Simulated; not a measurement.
System: rock-salt TiN. Method: r²SCAN (PAW).

Numerical settings: plane-wave cutoff 560 eV, 22×22×22 k mesh, Fermi–Dirac smearing 0.05 eV, no spin polarisation, scalar-relativistic PAW data made under PBE.

Pressure at four volumes; x = ln(V/9.478 Å³). One pressure is withheld.

```tsv
V (Å³/atom)	x	P (GPa)
8.909	-0.0619	20.83
9.478	0.0000	0.01
9.857	0.0392	-10.66
10.047	0.0583	?
```

**Question.** Pass a parabola P(x) through the three rows shown, estimate the bulk modulus and its pressure derivative near zero pressure, and predict the withheld pressure.

**Answer.** Slopes between the rows: (0.01 − (20.83))/(0.0000 − (-0.0619)) = -336.35 and (-10.66 − (0.01))/(0.0392 − (0.0000)) = -272.19 GPa. Their difference over the span 0.1011 is c = 64.16/0.1011 = 634.6 GPa, so P(x) = 20.83 + (-336.35)(x − (-0.0619)) + 634.6 (x − (-0.0619))(x − (0.0000)). At the middle row B = −dP/dx = −[-336.35 + 634.6 × 0.0619] = 297.1 GPa, and B′ = dB/dP = 2c/B = 4.3. At x = 0.0583 the parabola gives -15.15 GPa; the run gives -15.22 GPa. The Birch–Murnaghan fit to the energies at all volumes has B0 = 295 GPa and B′ = 4.2.

Measured, for comparison: bulk modulus 288 GPa (temperature not stated, no zero-point or thermal correction; as tabulated in Krasnenko and Brik (2013), arXiv:1306.3139). Computed (rounded) less measured: bulk modulus +2 %. A static lattice is as a rule a little smaller and stiffer than an uncorrected measurement, which narrows the difference in the bulk modulus and would widen misses of the other sign.
